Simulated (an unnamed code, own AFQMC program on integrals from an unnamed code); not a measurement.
# Si2H3 (doublet): AFQMC on the coupled-cluster ladder at distance Si1–Si2 = 2.952 Å, cc-pVDZ

How near does AFQMC come to the top of the ladder for Si2H3 (doublet)?

Program: unnamed code, Gaussian basis, and an in-house AFQMC program on its integrals; all values are calculated. Level of theory: cc-pVDZ, frozen cores. These are calculated values, not measurements.

The runs, in order: PBE (unrestricted); r2SCAN (unrestricted); PBE0 (unrestricted); B3LYP (unrestricted); wB97M-V (unrestricted); B2PLYP (unrestricted); CCSD(T) on UHF; CCSDT(Q) on UHF; Phaseless AFQMC, CISD trial on UHF; Phaseless AFQMC, single-determinant trial on UHF; Free-projection AFQMC, CISD trial on UHF.

3 further runs of the same task are left out: 3 that didn't finish. Runs told in other sessions of the task aren't counted.

## (1) What is computed

The geometry derives from a PBE0/def2-TZVP stationary point (not a proven minimum). One bond is set to the value named and the two fragments are kept rigid.

5 atoms, charge 0, spin multiplicity 2.

Atoms are counted from 1 here; the program's logs count them from 0.

Bond lengths: Si1–H3 1.491 Å, Si1–H4 1.501 Å, Si1–H5 1.491 Å. Angles: H3–Si1–H4 107.5°, H3–Si1–H5 108.0°, H4–Si1–H5 107.5°.

## (2) PBE (unrestricted)

in.yaml

```yaml
crystal:
  periodic: [false, false, false]
  atoms:
    - {symbol: Si, position_ang: [0.004831, 0.000000, 1.373609]}
    - {symbol: Si, position_ang: [0.007355, 0.000000, -1.578390]}
    - {symbol: H, position_ang: [0.568446, 1.206193, 2.045272]}
    - {symbol: H, position_ang: [-1.476458, -0.000005, 1.615533]}
    - {symbol: H, position_ang: [0.568454, -1.206189, 2.045272]}
basis:
  gaussian: {orbitals: cc-pVDZ}
magnetization: {spin_polarized: true, initial_magnetization: 1}
hamiltonian: {xc: {name: PBE}}
output: {orbitals: {seedname: orbitals}}
```

Command:

```sh
$ dft run in.yaml --threads 1 --pin off --events-out ev --progress --plain --max-ram 1382MiB
```

Log:

```text
Functional definition: PBE
  name "PBE"
  cite "Perdew, Burke & Ernzerhof, Phys. Rev. Lett. 77, 3865 (1996) doi:10.1103/PhysRevLett.77.3865"
  parent pbe
  parameter kappa = 0.804
  parameter beta = 0.06672455060314922
  exchange = pbe_x(kappa = kappa, mu = beta*pi^2/3)
  correlation = pbe_c(beta = beta)
650 factors; their error is unknown
mean field evaluation 1: about -15790.4203 eV, gradient 1.2e1 eV
mean field evaluation 2: about -15767.2150 eV, gradient 4.7e1 eV
mean field evaluation 4: about -15792.1197 eV, gradient 2.2e0 eV
mean field evaluation 8: about -15792.1667 eV, gradient 3.8e-2 eV
mean field evaluation 16: about -15792.1548 eV, gradient 4.7e-4 eV
mean field evaluation 32: about -15790.0177 eV, gradient 7.2e0 eV
mean field evaluation 64: about -15792.1206 eV, gradient 1.1e-6 eV
mean field evaluation 96: about -15791.1013 eV, gradient 2.0e0 eV
mean field -15792.15478046 eV, -580.3509838751 hartree, gradient 6.3e-6 eV, S^2 0.756166; 9 other end points of the search recorded, 0 dependent functions left out
reference -15792.15481491 eV, -580.3509851408 hartree; 16, 15 occupied and 35, 36 virtual orbitals, 650 factors
Total energy: -15792.15481491 eV, -580.3509851408 hartree
```

Wall time 3.8 s (1 thread of AMD EPYC 9R45 (Zen 5), shared host).

From the report: ⟨S²⟩ of the determinant 0.756 (pure doublet: 0.75).

## (3) r2SCAN (unrestricted)

in.yaml: that of step 2 with these lines changed.

```diff
@@ -11,3 +11,2 @@
 magnetization: {spin_polarized: true, initial_magnetization: 1}
-hamiltonian: {xc: {name: PBE}}
-output: {orbitals: {seedname: orbitals}}
+hamiltonian: {xc: {name: r2SCAN}}
```

Launched as before.

Log, cut to the lines that bear on the results:

```text
Functional definition: r2SCAN
  name "r2SCAN"
  cite "Furness, Kaplan, Ning, Perdew & Sun, J. Phys. Chem. Lett. 11, 8208 (2020) doi:10.1021/acs.jpclett.0c02405"
  cite "Furness, Kaplan, Ning, Perdew & Sun, J. Phys. Chem. Lett. 11, 9248 (2020) doi:10.1021/acs.jpclett.0c03077"
  parent r2scan
[...]
650 factors; their error is unknown
[...]
mean field -15798.77799631 eV, -580.5943825682 hartree, gradient 6.6e-6 eV, S^2 0.762305; 9 other end points of the search recorded, 0 dependent functions left out
reference -15798.77800747 eV, -580.5943829781 hartree; 16, 15 occupied and 35, 36 virtual orbitals, 650 factors
Total energy: -15798.77800747 eV, -580.5943829781 hartree
```

Wall time 9.5 s (1 thread of AMD EPYC 9R45 (Zen 5), shared host).

From the report: ⟨S²⟩ of the determinant 0.762 (pure doublet: 0.75).

## (4) PBE0 (unrestricted)

in.yaml: that of step 3 with these lines changed.

```diff
@@ -11,2 +11,3 @@
 magnetization: {spin_polarized: true, initial_magnetization: 1}
-hamiltonian: {xc: {name: r2SCAN}}
+hamiltonian: {xc: {name: PBE0}}
+output: {orbitals: {seedname: orbitals}}
```

Same command.

Log, cut to the lines that bear on the results:

```text
Functional definition: PBE0
  name "PBE0"
  cite "Adamo & Barone, J. Chem. Phys. 110, 6158 (1999) doi:10.1063/1.478522"
  cite "Perdew, Burke & Ernzerhof, Phys. Rev. Lett. 77, 3865 (1996) doi:10.1103/PhysRevLett.77.3865"
  parent pbe
[...]
496 factors; integrals over basis functions are off by at most 1.2e-3 eV
[...]
mean field -15793.70462956 eV, -580.4079397788 hartree, gradient 5.9e-6 eV, S^2 0.758212; 3 other end points of the search recorded, 0 dependent functions left out
reference -15793.70465542 eV, -580.4079407293 hartree; 16, 15 occupied and 35, 36 virtual orbitals, 496 factors
Total energy: -15793.70465542 eV, -580.4079407293 hartree
```

It took 1.8 s on 1 thread of AMD EPYC 9R45 (Zen 5), shared host.

From the report: ⟨S²⟩ of the determinant 0.758 (pure doublet: 0.75).

## (5) B3LYP (unrestricted)

in.yaml: that of step 4 with these lines changed.

```diff
@@ -11,3 +11,2 @@
 magnetization: {spin_polarized: true, initial_magnetization: 1}
-hamiltonian: {xc: {name: PBE0}}
-output: {orbitals: {seedname: orbitals}}
+hamiltonian: {xc: {name: B3LYP}}
```

Launched as before.

Log, cut to the lines that bear on the results:

```text
Functional definition: B3LYP
  name "B3LYP"
  cite "Stephens, Devlin, Chabalowski & Frisch, J. Phys. Chem. 98, 11623 (1994) doi:10.1021/j100096a001"
  cite "Becke, Phys. Rev. A 38, 3098 (1988) doi:10.1103/PhysRevA.38.3098"
  cite "Lee, Yang & Parr, Phys. Rev. B 37, 785 (1988) doi:10.1103/PhysRevB.37.785"
  cite "Vosko, Wilk & Nusair, Can. J. Phys. 58, 1200 (1980) doi:10.1139/p80-159"
[...]
496 factors; integrals over basis functions are off by at most 1.2e-3 eV
[...]
mean field -15801.65842455 eV, -580.7002363536 hartree, gradient 4.5e-6 eV, S^2 0.755560; 6 other end points of the search recorded, 0 dependent functions left out
reference -15801.65865984 eV, -580.7002450000 hartree; 16, 15 occupied and 35, 36 virtual orbitals, 496 factors
Total energy: -15801.65865984 eV, -580.7002450000 hartree
```

Run time: 2.7 s. Hardware: 1 thread of AMD EPYC 9R45 (Zen 5), shared host.

From the report: ⟨S²⟩ of the determinant 0.756 (pure doublet: 0.75).

## (6) wB97M-V (unrestricted)

in.yaml: that of step 5 with these lines changed.

```diff
@@ -11,2 +11,3 @@
 magnetization: {spin_polarized: true, initial_magnetization: 1}
-hamiltonian: {xc: {name: B3LYP}}
+hamiltonian: {xc: {name: wB97M-V}}
+output: {orbitals: {seedname: orbitals}}
```

Same command.

Log, cut to the lines that bear on the results:

```text
Functional definition: wB97M-V
  name "wB97M-V"
  cite "Mardirossian & Head-Gordon, J. Chem. Phys. 144, 214110 (2016) doi:10.1063/1.4952647"
  cite "Becke, J. Chem. Phys. 107, 8554 (1997) doi:10.1063/1.475007"
  cite "Vydrov & Van Voorhis, J. Chem. Phys. 133, 244103 (2010) doi:10.1063/1.3521275"
  # Of w^i u^j: cxij and so on, Table III.
[...]
  gx(w, u) = 1 - cx + cx01*u + cx10*w
  gss(w, u) = css00 + css04*u^4 + css10*w + css20*w^2 + css43*w^4*u^3
  gos(w, u) = cos00 + cos10*w + (cos20 + cos21*u)*w^2 + (cos60 + cos61*u)*w^6
[...]
      + integral(e_c_pw_mod_opposite_spin*gos(b97_w_opposite, b97_u_opposite)) + vv10(b, c)
496 factors; integrals over basis functions are off by at most 1.2e-3 eV
186 factors; integrals over basis functions are off by at most 1.2e-5 eV
[...]
mean field -15798.91187781 eV, -580.5993026225 hartree, gradient 7.5e-6 eV, S^2 0.757131; 3 other end points of the search recorded, 0 dependent functions left out
reference -15798.91191606 eV, -580.5993040280 hartree; 16, 15 occupied and 35, 36 virtual orbitals, 496 factors
Total energy: -15798.91191606 eV, -580.5993040280 hartree
```

It took 6.5 s on 1 thread of AMD EPYC 9R45 (Zen 5), shared host.

From the report: ⟨S²⟩ of the determinant 0.757 (pure doublet: 0.75).

## (7) B2PLYP (unrestricted)

in.yaml: that of step 6 with these lines changed.

```diff
@@ -11,3 +11,3 @@
 magnetization: {spin_polarized: true, initial_magnetization: 1}
-hamiltonian: {xc: {name: wB97M-V}}
-output: {orbitals: {seedname: orbitals}}
+hamiltonian: {xc: {name: B2PLYP}}
+correlation: {electrons: outside_noble_gas}
```

Same command.

Log, cut to the lines that bear on the results:

```text
Functional definition: B2PLYP
  name "B2PLYP"
  cite "Grimme, J. Chem. Phys. 124, 034108 (2006) doi:10.1063/1.2148954"
  cite "Becke, Phys. Rev. A 38, 3098 (1988) doi:10.1103/PhysRevA.38.3098"
  cite "Lee, Yang & Parr, Phys. Rev. B 37, 785 (1988) doi:10.1103/PhysRevB.37.785"
[...]
496 factors; integrals over basis functions are off by at most 1.2e-3 eV
[...]
mean field -15791.85999314 eV, -580.3401506408 hartree, gradient 9.0e-6 eV, S^2 0.761065; 6 other end points of the search recorded, 0 dependent functions left out
10 core orbitals not correlated: weight in the atoms' cores, before any rotation towards them, 1.000 or more for the frozen orbitals, at most 0.000 for the correlated occupied ones
reference -15791.86014300 eV, -580.3401561479 hartree; 6, 5 occupied and 35, 36 virtual orbitals, 496 factors
second order -5.73671469 eV of doubles, -0.00000000 eV of singles
Total energy: -15793.40905596 eV, -580.3970776495 hartree
```

It took 2 s on 1 thread of AMD EPYC 9R45 (Zen 5), shared host.

From the report: ⟨S²⟩ of the determinant 0.761 (pure doublet: 0.75).

## (8) CCSD(T) on UHF

in.yaml: that of step 7 with these lines changed.

```diff
@@ -11,3 +11,2 @@
 magnetization: {spin_polarized: true, initial_magnetization: 1}
-hamiltonian: {xc: {name: B2PLYP}}
-correlation: {electrons: outside_noble_gas}
+correlation: {method: ccsd_t, electrons: outside_noble_gas, hamiltonian_folder: ham}
```

The command is unchanged.

Log, cut to the lines that bear on the results:

```text
Functional definition: HF
  name "HF"
  cite "Fock, Z. Phys. 61, 126 (1930) doi:10.1007/BF01340294"
  parent pbe
[...]
496 factors; integrals over basis functions are off by at most 1.2e-3 eV
[...]
mean field -15769.03671525 eV, -579.5014106485 hartree, gradient 1.9e-6 eV, S^2 0.868734; 23 other end points of the search recorded, 0 dependent functions left out
determinant -15769.03671525 eV, -579.5014106485 hartree, with singles and doubles -15774.75623484 eV, -579.7115991167 hartree
determinant -15769.00556320 eV, -579.5002658317 hartree, with singles and doubles -15774.73055797 eV, -579.7106555091 hartree
determinant -15768.37967469 eV, -579.4772648534 hartree, with singles and doubles -15773.53985117 eV, -579.6668978413 hartree
determinant -15768.14625890 eV, -579.4686869813 hartree, with singles and doubles -15773.36754130 eV, -579.6605655702 hartree
[...]
determinant -15766.33496641 eV, -579.4021232099 hartree, with singles and doubles -15771.53687674 eV, -579.5932898886 hartree
determinant -15765.96214059 eV, -579.3884221137 hartree, with singles and doubles -15771.79315154 eV, -579.6027078137 hartree
determinant -15769.03671525 eV, -579.5014106485 hartree, with singles and doubles -15774.76242680 eV, -579.7118266668 hartree
determinant -15769.00556320 eV, -579.5002658317 hartree, with singles and doubles -15774.73182775 eV, -579.7107021726 hartree
10 core orbitals not correlated: weight in the atoms' cores, before any rotation towards them, 1.000 or more for the frozen orbitals, at most 0.000 for the correlated occupied ones
reference -15769.03671525 eV, -579.5014106485 hartree; 6, 5 occupied and 35, 36 virtual orbitals, 496 factors
second order -4.40212770 eV of doubles, -0.00000000 eV of singles
cycle   1  -5.72571121 eV  change    3.3e-7 eV  update   2.7e-6
perturbative correction -0.16993041 eV, -0.0062448276 hartree
Total energy: -15774.93235688 eV, -579.7180714821 hartree
```

Wall time 6.5 s (1 thread of AMD EPYC 9R45 (Zen 5), shared host).

From the report: ⟨S²⟩ of the determinant 0.869 (pure doublet: 0.75); correlation -5.8956 eV; T1 0.037; largest double amplitude 0.14.

This run also writes the integrals to the folder ham.

(Continued in part 2 of 2.)
